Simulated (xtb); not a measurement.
xtb input (GFN2-xTB):

```bash
xtb mol.xyz --gfn 2 --sp --chrg -1 --uhf 0
```
mol.xyz:
```
9

C      0.78795820     1.54784882     0.21221775
C      0.28902993     0.60427555    -0.58651723
C     -0.62032961    -0.41667002    -0.24222137
C     -0.41497079    -1.63558151     0.34267517
H      1.51309580     2.29090719    -0.13309180
H      0.52049195     1.65172282     1.27959290
H     -1.64428815    -0.23030318    -0.58744657
H      0.57097782    -1.94120393     0.67658602
H     -1.21040375    -2.37036004     0.40743355
```

Output:

```
-----------------------------------------------------------
     |                   =====================                   |
     |                           x T B                           |
     |                   =====================                   |
     |                         S. Grimme                         |
     |          Mulliken Center for Theoretical Chemistry        |
     |                    University of Bonn                     |
      -----------------------------------------------------------

   xtb is free software: you can redistribute it and/or modify it under
   the terms of the GNU Lesser General Public License as published by
   the Free Software Foundation, either version 3 of the License, or
   (at your option) any later version.

   xtb is distributed in the hope that it will be useful,
   but WITHOUT ANY WARRANTY; without even the implied warranty of
   MERCHANTABILITY or FITNESS FOR A PARTICULAR PURPOSE.  See the
   GNU Lesser General Public License for more details.

   Cite this work as:
   * C. Bannwarth, E. Caldeweyher, S. Ehlert, A. Hansen, P. Pracht,
     J. Seibert, S. Spicher, S. Grimme, WIREs Comput. Mol. Sci., 2020, 11,
     e01493. DOI: 10.1002/wcms.1493

   for GFN2-xTB:
   * C. Bannwarth, S. Ehlert and S. Grimme., J. Chem. Theory Comput., 2019,
     15, 1652-1671. DOI: 10.1021/acs.jctc.8b01176
   for GFN1-xTB:
   * S. Grimme, C. Bannwarth, P. Shushkov, J. Chem. Theory Comput., 2017,
     13, 1989-2009. DOI: 10.1021/acs.jctc.7b00118
   for GFN0-xTB:
   * P. Pracht, E. Caldeweyher, S. Ehlert, S. Grimme, ChemRxiv, 2019, preprint.
     DOI: 10.26434/chemrxiv.8326202.v1
   for GFN-FF:
   * S. Spicher and S. Grimme, Angew. Chem. Int. Ed., 2020, 59, 15665-15673.
     DOI: 10.1002/anie.202004239

   for ALPB and GBSA implicit solvation:
   * S. Ehlert, M. Stahn, S. Spicher, S. Grimme, J. Chem. Theory Comput.,
     2021, 17, 4250-4261. DOI: 10.1021/acs.jctc.1c00471

   for ddCOSMO and CPCM-X implicit solvation:
   * M. Stahn, S. Ehlert, S. Grimme, J. Phys. Chem. A,
     2023, XX, XXXX-XXXX. DOI: 10.1021/acs.jpca.3c04382

   for DFT-D4:
   * E. Caldeweyher, C. Bannwarth and S. Grimme, J. Chem. Phys., 2017,
     147, 034112. DOI: 10.1063/1.4993215
   * E. Caldeweyher, S. Ehlert, A. Hansen, H. Neugebauer, S. Spicher,
     C. Bannwarth and S. Grimme, J. Chem. Phys., 2019, 150, 154122.
     DOI: 10.1063/1.5090222
   * E. Caldeweyher, J.-M. Mewes, S. Ehlert and S. Grimme, Phys. Chem. Chem. Phys.
     2020, 22, 8499-8512. DOI: 10.1039/D0CP00502A

   for sTDA-xTB:
   * S. Grimme and C. Bannwarth, J. Chem. Phys., 2016, 145, 054103.
     DOI: 10.1063/1.4959605

   in the mass-spec context:
   * V. Asgeirsson, C. Bauer and S. Grimme, Chem. Sci., 2017, 8, 4879.
[...]
 integral evaluation            ...        0 min,  0.001 sec ( 12.196%)
 iterations                     ...        0 min,  0.003 sec ( 54.592%)
 molecular gradient             ...        0 min,  0.001 sec ( 23.623%)
 printout                       ...        0 min,  0.000 sec (  3.960%)

         :::::::::::::::::::::::::::::::::::::::::::::::::::::
         ::                     SUMMARY                     ::
         :::::::::::::::::::::::::::::::::::::::::::::::::::::
         :: total energy             -11.152001036077 Eh    ::
         :: gradient norm              0.025111707153 Eh/a0 ::
         :: HOMO-LUMO gap              3.163629064600 eV    ::
         ::.................................................::
         :: SCC energy               -11.350818010119 Eh    ::
         :: -> isotropic ES            0.124912287773 Eh    ::
         :: -> anisotropic ES          0.016864662351 Eh    ::
         :: -> anisotropic XC          0.008207283054 Eh    ::
         :: -> dispersion             -0.005280786212 Eh    ::
         :: repulsion energy           0.198816974042 Eh    ::
         :: add. restraining           0.000000000000 Eh    ::
         :: total charge              -1.000000000000 e     ::
         :::::::::::::::::::::::::::::::::::::::::::::::::::::

           -------------------------------------------------
          |                Property Printout                |
           -------------------------------------------------

    * Orbital Energies and Occupations

         #    Occupation            Energy/Eh            Energy/eV
      -------------------------------------------------------------
         1        2.0000           -0.3696012             -10.0574
         2        2.0000           -0.3511346              -9.5549
         3        2.0000           -0.3269380              -8.8964
         4        2.0000           -0.2916654              -7.9366
         5        2.0000           -0.2657324              -7.2309
         6        2.0000           -0.2516425              -6.8475
         7        2.0000           -0.2342123              -6.3732
         8        2.0000           -0.2079191              -5.6578
         9        2.0000           -0.1661853              -4.5221
        10        2.0000           -0.1372655              -3.7352
        11        2.0000           -0.0709563              -1.9308 (HOMO)
        12                          0.0453049               1.2328 (LUMO)
        13                          0.0672253               1.8293
Note: The following floating-point exceptions are signalling: IEEE_UNDERFLOW_FLAG IEEE_DENORMAL
normal termination of xtb
        14                          0.3404594               9.2644
        15                          0.3641999               9.9104
        16                          0.3712721              10.1028
        17                          0.4209714              11.4552
        18                          0.5300479              14.4233
        19                          0.6588894              17.9293
        20                          0.7727968              21.0289
        21                          0.8839579              24.0537
      -------------------------------------------------------------
                  HL-Gap            0.1162612 Eh            3.1636 eV
             Fermi-level           -0.0128257 Eh           -0.3490 eV

     #   Z          covCN         q      C6AA      α(0)
     1   6 C        2.834    -0.106    30.678     9.077
     2   6 C        1.963    -0.248    38.490    10.019
     3   6 C        2.891    -0.035    28.881     8.811
     4   6 C        2.833    -0.177    32.605     9.357
     5   1 H        0.924    -0.095     5.388     3.630
     6   1 H        0.922    -0.110     5.924     3.806
     7   1 H        0.924    -0.070     4.625     3.363
     8   1 H        0.925    -0.071     4.659     3.375
     9   1 H        0.925    -0.087     5.115     3.537

 Mol. C6AA /au·bohr⁶  :       1165.779958
 Mol. C8AA /au·bohr⁸  :      26276.854927
 Mol. α(0) /au        :         54.974986

Wiberg/Mayer (AO) data.
largest (>0.10) Wiberg bond orders for each atom

 ---------------------------------------------------------------------------
     #   Z sym  total        # sym  WBO       # sym  WBO       # sym  WBO
 ---------------------------------------------------------------------------
     1   6 C    3.919 --     2 C    1.922     5 H    0.968     6 H    0.945
     2   6 C    3.521 --     1 C    1.922     3 C    1.342     4 C    0.217
     3   6 C    3.964 --     4 C    1.630     2 C    1.342     7 H    0.950
     4   6 C    3.861 --     3 C    1.630     8 H    0.978     9 H    0.975
                             2 C    0.217
     5   1 H    0.991 --     1 C    0.968
     6   1 H    0.988 --     1 C    0.945
     7   1 H    0.995 --     3 C    0.950
     8   1 H    0.995 --     4 C    0.978
     9   1 H    0.992 --     4 C    0.975
 ---------------------------------------------------------------------------

Topologies differ in total number of bonds
Writing topology from bond orders to xtbtopo.mol

molecular dipole:
                 x           y           z       tot (Debye)
 q only:       -0.154      -0.094      -0.188
   full:       -0.305      -0.144       0.176       0.968
molecular quadrupole (traceless):
                xx          xy          yy          xz          yz          zz
 q only:        2.343      -4.938      -6.572      -0.336       0.606       4.229
  q+dip:        2.632      -3.317      -4.716       0.855       1.421       2.084
   full:        2.956      -4.024      -5.086       0.845       1.346       2.130

           -------------------------------------------------
          | TOTAL ENERGY              -11.152001036077 Eh   |
          | GRADIENT NORM               0.025111707153 Eh/α |
          | HOMO-LUMO GAP               3.163629064600 eV   |
           -------------------------------------------------

------------------------------------------------------------------------
------------------------------------------------------------------------
 total:
 SCF:
```
